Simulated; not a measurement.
# AlSiH2 (quartet): wB97M-V, B2PLYP over vertical spin and charge gaps, def2-QZVPP

How well do these functionals follow the top wave-function level for AlSiH2 (quartet) over vertical spin and charge gaps?

Computed with an electronic-structure code, Gaussian basis. Level: def2-QZVPP, all electrons in the functionals, frozen cores in the correlation of double hybrids and RPA.

Plan: wB97M-V, B2PLYP, at charge 0, quartet; charge 0, doublet; charge 0, sextet; charge 1, triplet; charge 1, quintet.

### Step 1. The system

The geometry is a PBE0/def2-TZVP stationary point (not a proven minimum).

4 atoms, charge 0, spin multiplicity 4.

Atoms are counted from 1 here; the program's logs count them from 0.

Bond lengths: Si1–Al2 2.409 Å, Al2–H3 1.583 Å, Al2–H4 1.583 Å. Angles: Si1–Al2–H3 117.4°, Si1–Al2–H4 117.4°, H3–Al2–H4 125.2°.

No dispersion term is added; wB97M-V holds VV10 nonlocal correlation.

The geometry shown and the zero of energy belong to the point charge 0, quartet. The yardstick, UCCSD(T), and other wave-function levels (R restricted, U unrestricted, valence and pair active spaces) come from earlier runs.

### Step 2. wB97M-V, charge 0, quartet

The input, in.yaml:

```yaml
crystal:
  periodic: [false, false, false]
  atoms:
    - {symbol: Si, position_ang: [0.000000, 0.000000, 1.249328]}
    - {symbol: Al, position_ang: [0.000000, 0.000000, -1.159384]}
    - {symbol: H, position_ang: [0.000000, 1.405470, -1.888034]}
    - {symbol: H, position_ang: [0.000000, -1.405470, -1.888034]}
basis:
  gaussian: {orbitals: "def2-QZVPP.json"}
magnetization: {spin_polarized: true, initial_magnetization: 3}
hamiltonian: {xc: {name: wB97M-V}}
output: {orbitals: {seedname: orbitals}}
```

Run with:

```console
$ dft run in.yaml --threads 1 --pin off --events-out ev --progress --plain --max-ram 2393MiB
```

Standard output:

```text
Functional definition: wB97M-V
  name "wB97M-V"
  cite "Mardirossian & Head-Gordon, J. Chem. Phys. 144, 214110 (2016) doi:10.1063/1.4952647"
  cite "Becke, J. Chem. Phys. 107, 8554 (1997) doi:10.1063/1.475007"
  cite "Vydrov & Van Voorhis, J. Chem. Phys. 133, 244103 (2010) doi:10.1063/1.3521275"
  # Of w^i u^j: cxij and so on, Table III.
  parameter omega = 0.3/bohr
  parameter cx = 0.15
  parameter cx01 = 1.007
  parameter cx10 = 0.259
  parameter css00 = 0.443
  parameter css04 = -1.437
  parameter css10 = -4.535
  parameter css20 = -3.390
  parameter css43 = 4.278
  parameter cos00 = 1.000
  parameter cos10 = 1.358
  parameter cos20 = 2.924
  parameter cos21 = -8.812
  parameter cos60 = -1.390
  parameter cos61 = 9.142
  parameter b = 6.0
  parameter c = 0.01
  gx(w, u) = 1 - cx + cx01*u + cx10*w
  gss(w, u) = css00 + css04*u^4 + css10*w + css20*w^2 + css43*w^4*u^3
  gos(w, u) = cos00 + cos10*w + (cos20 + cos21*u)*w^2 + (cos60 + cos61*u)*w^6
  exchange = spin_sum(e_x_unif_sr(omega)*gx(b97_w, b97_u_x)) + cx*exact_x_sr(omega) + exact_x_lr(omega)
  correlation = spin_sum(e_c_pw_mod_same_spin*gss(b97_w, b97_u_same))
      + integral(e_c_pw_mod_opposite_spin*gos(b97_w_opposite, b97_u_opposite)) + vv10(b, c)
843 factors; their error is unknown
208 factors; integrals over basis functions are off by at most 4.8e-5 eV
mean field evaluation 1: about -14502.4783 eV, gradient 6.8e0 eV
mean field evaluation 2: about -14502.9036 eV, gradient 1.9e0 eV
mean field evaluation 4: about -14502.9654 eV, gradient 3.4e-1 eV
mean field evaluation 8: about -14502.9752 eV, gradient 1.1e-1 eV
mean field evaluation 16: about -14502.9756 eV, gradient 4.8e-4 eV
mean field -14502.97562472 eV, -532.9745237387 hartree, gradient 6.6e-5 eV, S^2 3.751182; 0 other end points of the search recorded, 0 dependent functions left out
reference -14502.97567761 eV, -532.9745256823 hartree; 16, 13 occupied and 184, 187 virtual orbitals, 843 factors
Total energy: -14502.97567761 eV, -532.9745256823 hartree
```

It took 20 s on 1 thread of Arm Neoverse V2, shared host; peak memory 0.56 GiB.

From the report: ⟨S²⟩ of the determinant 3.751 (pure quartet: 3.75).

### Step 3. wB97M-V, charge 0, doublet

in.yaml: that of step 2 with these lines changed.

```diff
@@ -9,3 +9,3 @@
   gaussian: {orbitals: "def2-QZVPP.json"}
-magnetization: {spin_polarized: true, initial_magnetization: 3}
+magnetization: {spin_polarized: true, initial_magnetization: 1}
 hamiltonian: {xc: {name: wB97M-V}}
```

The command is unchanged.

Standard output:

```text
Functional definition: wB97M-V
  name "wB97M-V"
  cite "Mardirossian & Head-Gordon, J. Chem. Phys. 144, 214110 (2016) doi:10.1063/1.4952647"
  cite "Becke, J. Chem. Phys. 107, 8554 (1997) doi:10.1063/1.475007"
  cite "Vydrov & Van Voorhis, J. Chem. Phys. 133, 244103 (2010) doi:10.1063/1.3521275"
  # Of w^i u^j: cxij and so on, Table III.
  parameter omega = 0.3/bohr
  parameter cx = 0.15
  parameter cx01 = 1.007
  parameter cx10 = 0.259
  parameter css00 = 0.443
  parameter css04 = -1.437
  parameter css10 = -4.535
  parameter css20 = -3.390
  parameter css43 = 4.278
  parameter cos00 = 1.000
  parameter cos10 = 1.358
  parameter cos20 = 2.924
  parameter cos21 = -8.812
  parameter cos60 = -1.390
  parameter cos61 = 9.142
  parameter b = 6.0
  parameter c = 0.01
  gx(w, u) = 1 - cx + cx01*u + cx10*w
  gss(w, u) = css00 + css04*u^4 + css10*w + css20*w^2 + css43*w^4*u^3
  gos(w, u) = cos00 + cos10*w + (cos20 + cos21*u)*w^2 + (cos60 + cos61*u)*w^6
  exchange = spin_sum(e_x_unif_sr(omega)*gx(b97_w, b97_u_x)) + cx*exact_x_sr(omega) + exact_x_lr(omega)
  correlation = spin_sum(e_c_pw_mod_same_spin*gss(b97_w, b97_u_same))
      + integral(e_c_pw_mod_opposite_spin*gos(b97_w_opposite, b97_u_opposite)) + vv10(b, c)
843 factors; their error is unknown
208 factors; integrals over basis functions are off by at most 4.8e-5 eV
mean field evaluation 1: about -14502.8861 eV, gradient 7.4e0 eV
mean field evaluation 2: about -14503.4352 eV, gradient 2.3e0 eV
mean field evaluation 4: about -14503.5018 eV, gradient 3.1e-1 eV
mean field evaluation 8: about -14503.5086 eV, gradient 1.5e-2 eV
mean field evaluation 16: about -14503.5086 eV, gradient 7.6e-5 eV
mean field evaluation 32: about -14503.5086 eV, gradient 2.0e-5 eV
mean field -14503.50861521 eV, -532.9941107776 hartree, gradient 2.0e-5 eV, S^2 0.751839; 3 other end points of the search recorded, 0 dependent functions left out
reference -14503.50866950 eV, -532.9941127728 hartree; 15, 14 occupied and 185, 186 virtual orbitals, 843 factors
Total energy: -14503.50866950 eV, -532.9941127728 hartree
```

It took 51 s on 1 thread of Arm Neoverse V2, shared host; peak memory 0.71 GiB.

From the report: ⟨S²⟩ of the determinant 0.752 (pure doublet: 0.75).

From charge 0, quartet: -12.3 kcal/mol.

### Step 4. wB97M-V, charge 0, sextet

in.yaml: that of step 3 with these lines changed.

```diff
@@ -9,3 +9,3 @@
   gaussian: {orbitals: "def2-QZVPP.json"}
-magnetization: {spin_polarized: true, initial_magnetization: 1}
+magnetization: {spin_polarized: true, initial_magnetization: 5}
 hamiltonian: {xc: {name: wB97M-V}}
```

Launched as before.

Standard output:

```text
Functional definition: wB97M-V
  name "wB97M-V"
  cite "Mardirossian & Head-Gordon, J. Chem. Phys. 144, 214110 (2016) doi:10.1063/1.4952647"
  cite "Becke, J. Chem. Phys. 107, 8554 (1997) doi:10.1063/1.475007"
  cite "Vydrov & Van Voorhis, J. Chem. Phys. 133, 244103 (2010) doi:10.1063/1.3521275"
  # Of w^i u^j: cxij and so on, Table III.
  parameter omega = 0.3/bohr
  parameter cx = 0.15
  parameter cx01 = 1.007
  parameter cx10 = 0.259
  parameter css00 = 0.443
  parameter css04 = -1.437
  parameter css10 = -4.535
  parameter css20 = -3.390
  parameter css43 = 4.278
  parameter cos00 = 1.000
  parameter cos10 = 1.358
  parameter cos20 = 2.924
  parameter cos21 = -8.812
  parameter cos60 = -1.390
  parameter cos61 = 9.142
  parameter b = 6.0
  parameter c = 0.01
  gx(w, u) = 1 - cx + cx01*u + cx10*w
  gss(w, u) = css00 + css04*u^4 + css10*w + css20*w^2 + css43*w^4*u^3
  gos(w, u) = cos00 + cos10*w + (cos20 + cos21*u)*w^2 + (cos60 + cos61*u)*w^6
  exchange = spin_sum(e_x_unif_sr(omega)*gx(b97_w, b97_u_x)) + cx*exact_x_sr(omega) + exact_x_lr(omega)
  correlation = spin_sum(e_c_pw_mod_same_spin*gss(b97_w, b97_u_same))
      + integral(e_c_pw_mod_opposite_spin*gos(b97_w_opposite, b97_u_opposite)) + vv10(b, c)
843 factors; their error is unknown
208 factors; integrals over basis functions are off by at most 4.8e-5 eV
mean field evaluation 1: about -14496.6541 eV, gradient 6.8e0 eV
mean field evaluation 2: about -14497.1265 eV, gradient 2.6e0 eV
mean field evaluation 4: about -14497.1815 eV, gradient 2.8e-1 eV
mean field evaluation 8: about -14497.1898 eV, gradient 9.1e-2 eV
mean field evaluation 16: about -14497.1900 eV, gradient 4.5e-5 eV
mean field -14497.18995066 eV, -532.7619041386 hartree, gradient 4.5e-5 eV, S^2 8.764526; 1 other end points of the search recorded, 0 dependent functions left out
reference -14497.19000005 eV, -532.7619059535 hartree; 17, 12 occupied and 183, 188 virtual orbitals, 843 factors
Total energy: -14497.19000005 eV, -532.7619059535 hartree
```

Run time: 27 s. Hardware: 1 thread of Arm Neoverse V2, shared host; peak memory 0.57 GiB.

From the report: ⟨S²⟩ of the determinant 8.765 (pure sextet: 8.75).

From charge 0, quartet: +133.4 kcal/mol.

### Step 5. wB97M-V, charge 1, triplet

in.yaml: that of step 4 with these lines changed.

```diff
@@ -9,3 +9,4 @@
   gaussian: {orbitals: "def2-QZVPP.json"}
-magnetization: {spin_polarized: true, initial_magnetization: 5}
+total_charge: 1
+magnetization: {spin_polarized: true, initial_magnetization: 2}
 hamiltonian: {xc: {name: wB97M-V}}
```

Launched as before.

Standard output:

```text
Functional definition: wB97M-V
  name "wB97M-V"
  cite "Mardirossian & Head-Gordon, J. Chem. Phys. 144, 214110 (2016) doi:10.1063/1.4952647"
  cite "Becke, J. Chem. Phys. 107, 8554 (1997) doi:10.1063/1.475007"
  cite "Vydrov & Van Voorhis, J. Chem. Phys. 133, 244103 (2010) doi:10.1063/1.3521275"
  # Of w^i u^j: cxij and so on, Table III.
  parameter omega = 0.3/bohr
  parameter cx = 0.15
  parameter cx01 = 1.007
  parameter cx10 = 0.259
  parameter css00 = 0.443
  parameter css04 = -1.437
  parameter css10 = -4.535
  parameter css20 = -3.390
  parameter css43 = 4.278
  parameter cos00 = 1.000
  parameter cos10 = 1.358
  parameter cos20 = 2.924
  parameter cos21 = -8.812
  parameter cos60 = -1.390
  parameter cos61 = 9.142
  parameter b = 6.0
  parameter c = 0.01
  gx(w, u) = 1 - cx + cx01*u + cx10*w
  gss(w, u) = css00 + css04*u^4 + css10*w + css20*w^2 + css43*w^4*u^3
  gos(w, u) = cos00 + cos10*w + (cos20 + cos21*u)*w^2 + (cos60 + cos61*u)*w^6
  exchange = spin_sum(e_x_unif_sr(omega)*gx(b97_w, b97_u_x)) + cx*exact_x_sr(omega) + exact_x_lr(omega)
  correlation = spin_sum(e_c_pw_mod_same_spin*gss(b97_w, b97_u_same))
      + integral(e_c_pw_mod_opposite_spin*gos(b97_w_opposite, b97_u_opposite)) + vv10(b, c)
843 factors; their error is unknown
208 factors; integrals over basis functions are off by at most 4.8e-5 eV
mean field evaluation 1: about -14494.2984 eV, gradient 9.9e0 eV
mean field evaluation 2: about -14495.1832 eV, gradient 4.1e0 eV
mean field evaluation 4: about -14495.3154 eV, gradient 4.4e-1 eV
mean field evaluation 8: about -14495.3261 eV, gradient 1.1e-1 eV
mean field evaluation 16: about -14495.3264 eV, gradient 1.2e-4 eV
mean field -14495.32635723 eV, -532.6934183432 hartree, gradient 1.2e-5 eV, S^2 2.002703; 1 other end points of the search recorded, 0 dependent functions left out
reference -14495.32641326 eV, -532.6934204021 hartree; 15, 13 occupied and 185, 187 virtual orbitals, 843 factors
Total energy: -14495.32641326 eV, -532.6934204021 hartree
```

Run time: 43 s. Hardware: 1 thread of Arm Neoverse V2, shared host; peak memory 0.71 GiB.

From the report: ⟨S²⟩ of the determinant 2.003 (pure triplet: 2.00).

From charge 0, quartet: +176.4 kcal/mol.

### Step 6. wB97M-V, charge 1, quintet

in.yaml: that of step 5 with these lines changed.

```diff
@@ -10,3 +10,3 @@
 total_charge: 1
-magnetization: {spin_polarized: true, initial_magnetization: 2}
+magnetization: {spin_polarized: true, initial_magnetization: 4}
 hamiltonian: {xc: {name: wB97M-V}}
```

Launched as before.

Standard output:

```text
Functional definition: wB97M-V
  name "wB97M-V"
  cite "Mardirossian & Head-Gordon, J. Chem. Phys. 144, 214110 (2016) doi:10.1063/1.4952647"
  cite "Becke, J. Chem. Phys. 107, 8554 (1997) doi:10.1063/1.475007"
  cite "Vydrov & Van Voorhis, J. Chem. Phys. 133, 244103 (2010) doi:10.1063/1.3521275"
  # Of w^i u^j: cxij and so on, Table III.
  parameter omega = 0.3/bohr
  parameter cx = 0.15
  parameter cx01 = 1.007
  parameter cx10 = 0.259
  parameter css00 = 0.443
  parameter css04 = -1.437
  parameter css10 = -4.535
  parameter css20 = -3.390
  parameter css43 = 4.278
  parameter cos00 = 1.000
  parameter cos10 = 1.358
  parameter cos20 = 2.924
  parameter cos21 = -8.812
  parameter cos60 = -1.390
  parameter cos61 = 9.142
  parameter b = 6.0
  parameter c = 0.01
  gx(w, u) = 1 - cx + cx01*u + cx10*w
  gss(w, u) = css00 + css04*u^4 + css10*w + css20*w^2 + css43*w^4*u^3
  gos(w, u) = cos00 + cos10*w + (cos20 + cos21*u)*w^2 + (cos60 + cos61*u)*w^6
  exchange = spin_sum(e_x_unif_sr(omega)*gx(b97_w, b97_u_x)) + cx*exact_x_sr(omega) + exact_x_lr(omega)
  correlation = spin_sum(e_c_pw_mod_same_spin*gss(b97_w, b97_u_same))
      + integral(e_c_pw_mod_opposite_spin*gos(b97_w_opposite, b97_u_opposite)) + vv10(b, c)
843 factors; their error is unknown
208 factors; integrals over basis functions are off by at most 4.8e-5 eV
mean field evaluation 1: about -14490.8917 eV, gradient 1.0e1 eV
mean field evaluation 2: about -14491.6615 eV, gradient 4.9e0 eV
mean field evaluation 4: about -14491.7729 eV, gradient 4.1e-1 eV
mean field evaluation 8: about -14491.7829 eV, gradient 1.1e-1 eV
mean field evaluation 16: about -14491.7833 eV, gradient 1.6e-4 eV
mean field -14491.78330398 eV, -532.5632135376 hartree, gradient 1.6e-5 eV, S^2 6.020921; 0 other end points of the search recorded, 0 dependent functions left out
reference -14491.78335599 eV, -532.5632154491 hartree; 16, 12 occupied and 184, 188 virtual orbitals, 843 factors
Total energy: -14491.78335599 eV, -532.5632154491 hartree
```

Run time: 20 s. Hardware: 1 thread of Arm Neoverse V2, shared host; peak memory 0.56 GiB.

From the report: ⟨S²⟩ of the determinant 6.021 (pure quintet: 6.00).

From charge 0, quartet: +258.1 kcal/mol.

(Part 1 of 2 ends here.)
